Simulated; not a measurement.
**Co: computed property card**

Co:
```xyz
2
Lattice="2.4701 0.0000 0.0000 -1.2350 2.1391 0.0000 0.0000 0.0000 3.9903" Properties=species:S:1:pos:R:3 pbc="T T T"
Co     0.0000     1.4261     2.9927
Co     1.2350     0.7130     0.9976
```
Starting moments (μB, in the order of the atoms Co Co): 1.7 1.7.

Space group P6_3/mmc (No. 194), hcp (Mg type); conventional cell a = 2.4701 Å, b = 2.4701 Å, c = 3.9903 Å, α = 90.00°, β = 90.00°, γ = 120.00°.

Method: DFT-PBE+D3(BJ) with PAW potentials. Structure relaxed to zero pressure with the same functional. Other levels are named where they apply.

**Cell and energy**

```yaml
volume_per_atom: 10.54 Å³
density: 9.28 g/cm³
```

**Electronic structure**

```yaml
electronic_character: metallic (no gap)
Density of states at the Fermi level: 0.83 states/eV per atom (mean over ±0.08 eV)
```

**Magnetism**

```yaml
magnetic_order: ferromagnetic
net_moment: 1.59 μB per atom
```

Measured values beside these (the calculation is for a static lattice, so differences also hold thermal and zero-point effects unless the basis says static lattice):

```tsv
quantity	measured	PBE+D3(BJ)	basis and source
V (Å³/atom)	10.96	10.54	static lattice; 0 K; as given in K. Lejaeghere, V. Van Speybroeck, G. Van Oost et al., Critical reviews in solid state and materials sciences (2013), arXiv:1204.2733
```

Symmetry was held in the PBE+D3(BJ) relaxation. The final state is ferromagnetic, chosen from 5 collinear starts compared on coarse meshes (ties went to the first, and starts can fall back to one state), not a proven ground state. Textbook magnetic order: ferromagnetic. The pairwise dispersion correction was not fitted to metals. Axis ratios of metals converge slowly with the k-mesh, so a and c are less sure than the volume.

Potentials: the earlier of the program's two PAW sets.
